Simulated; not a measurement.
A short materials screen. A wave plate or polarising prism needs a large difference between the ordinary and extraordinary index, and a gap wide enough to pass the light.

AlN serves as the reference. Wavelength 1310 nm, with the indices taken from ε∞; only gaps 0.6 eV or more above the photon energy were drawn.

Methods, by column: ε∞ across c, ε∞ along c: PBE, linear response; gap: HSE06, on its own or a semilocal cell. The D3 dispersion term is added in values of the rows SiO2 (CdI2 type), SnO2 (CdI2 type), HfS2. Cells of the HSE06 gaps: the PBE+D3(BJ) cell for SiO2 (CdI2 type), SnO2 (CdI2 type), HfS2; its own cell for AlN, MgF2, ZrO2, MgH2.

Started from generated or typed cells, with no claim that the phase is known: SiO2 (CdI2 type); SnO2 (CdI2 type). Both are hypothetical layered forms: the stable phases are quartz and rutile, and the energies above those are not given here. Runs started from generated or typed cells of the structure named: AlN; ZrO2 (for some of its values). Over 15 meV/atom above the lowest phase of their formula at hand: ZrO2 (27 meV/atom, r²SCAN). Known as high-temperature phases, here as static cells: ZrO2. Spin–orbit coupling is left out unless named; it moves the gap of ZrO2, SnO2 (CdI2 type), HfS2 by under 0.05 eV.

| crystal | ε∞ across c | ε∞ along c | E_g (eV) | measured gap (eV) |
|---|---|---|---|---|
| SiO2 (CdI2 type) | 3.233 | 2.355 | 8.12 | – |
| AlN (wurtzite), reference | 4.476 | 4.702 | 5.62 | – |
| MgF2 (rutile) | 1.997 | 2.035 | 9.40 | 12.40 |
| ZrO2 (P4₂/nmc) | 5.725 | 4.990 | 5.74 | – |
| MgH2 (rutile) | 3.949 | 3.999 | 4.84 | – |
| SnO2 (CdI2 type) | 4.622 | 2.954 | 3.40 | – |
| HfS2 (CdI2 type) | 10.66 | 5.795 | 1.65 | 1.80 |

Definitions used: n_o = √(ε∞ across c); n_e = √(ε∞ along c); Δn = n_e − n_o; zero-order plate = λ/(4|Δn|).

### Question
Work out n_o, n_e, Δn and plate thickness for SiO2 (CdI2 type).

### Answer

- n_o = √3.233 = 1.7981
- n_e = √2.355 = 1.5346
- Δn = 1.5346 − 1.7981 = −0.2635
- plate thickness: 1310 nm/(4 × |−0.2635|) = 1.2 μm

### Question
Put the candidates in order of plate thickness, thinnest first.

### Answer
The same steps for every row:

| crystal | n_o | n_e | Δn | quarter-wave plate (μm) |
|---|---|---|---|---|
| SiO2 (CdI2 type) | 1.7981 | 1.5346 | −0.2635 | 1.2 |
| AlN (wurtzite), reference | 2.1157 | 2.1684 | 0.0527 | 6.2 |
| MgF2 (rutile) | 1.4132 | 1.4265 | 0.0133 | 25 |
| ZrO2 (P4₂/nmc) | 2.3927 | 2.2338 | −0.1589 | 2.1 |
| MgH2 (rutile) | 1.9872 | 1.9997 | 0.0125 | 26 |
| SnO2 (CdI2 type) | 2.1499 | 1.7187 | −0.4312 | 0.76 |
| HfS2 (CdI2 type) | 3.2650 | 2.4073 | −0.8577 | 0.38 |

By plate thickness (thinnest first): HfS2 (0.38 ± 0.031), SnO2 (CdI2 type) (0.76 ± 0.062), SiO2 (CdI2 type) (1.2 ± 0.10), ZrO2 (2.1 ± 0.20), AlN (6.2 ± 1.0), MgF2 (25 ± 9.4) ≈ MgH2 (26 ± 15). The ± follows from allowances picked for this note (ε∞ across c 0.5 %, ε∞ along c 0.5 %, 8 % for the model), carried to first order and added in quadrature; ≈ joins neighbours closer than their two ± added in quadrature. 4 of the 6 others clearly beat the reference on this figure.

Positive uniaxial (n_e over n_o): AlN, MgF2, MgH2. Negative: SiO2 (CdI2 type), ZrO2, SnO2 (CdI2 type), HfS2.

Gap, computed minus measured: MgF2 −3.00 eV, HfS2 −0.15 eV.

ε∞ is the long-wavelength electronic value; dispersion raises indices towards the gap. A plate needs the c axis in its plane, while layered crystals cleave across c. Where several phases of a formula are at hand, those over 0.1 eV/atom above the lowest were not drawn (by r²SCAN where it compared them, else by the largest value; a layered or molecular lowest phase counts only with a dispersion term); other phases could lie lower still, and this limit is no sign that the hypothetical layered forms of SiO2 and SnO2 lie close to quartz and rutile. Crystals of Pb, Bi, Tl or Hg, those whose gap spin–orbit coupling moves by over 0.3 eV, and those of Te, I or Sb with no such test at hand were not drawn. The rows are a sample and no shortlist: familiar crystals first, some related and some not, whatever their agreement with measurement; tables with many equal figures were not kept. Limits of the draw: |Δn| over 0.006; no unfamiliar magnets, and cubic perovskites only if shown or known to be stable. As a rule kept out of such tables: 4f compounds, open-shell compounds run without a Hubbard term, cells found unstable in the tests at hand, cells close to a higher symmetry, and runs set to a pressure or over 12 % in volume from the crystal's fullest run. A dash marks a value that is not given here.

A measured value of the kinds listed is shown where the reference table holds a checked lead value of that kind for the structure, not marked there as doubtful, approximate or recalled, whatever its agreement with ours; values from the Materials Project, the COD, web pages and sources after 2024 are not used, and direct gaps only where our runs find the gap direct. Sources of the measured entries: MgF2 gap (temperature not stated), as given in Aguado et al. 1999, arXiv:cond-mat/9901145. HfS2 gap (fundamental, indirect; temperature not stated), as given in Rybak et al. 2022, arXiv:2210.12074. Differences from them hold thermal and zero-point effects unless the basis says static lattice.
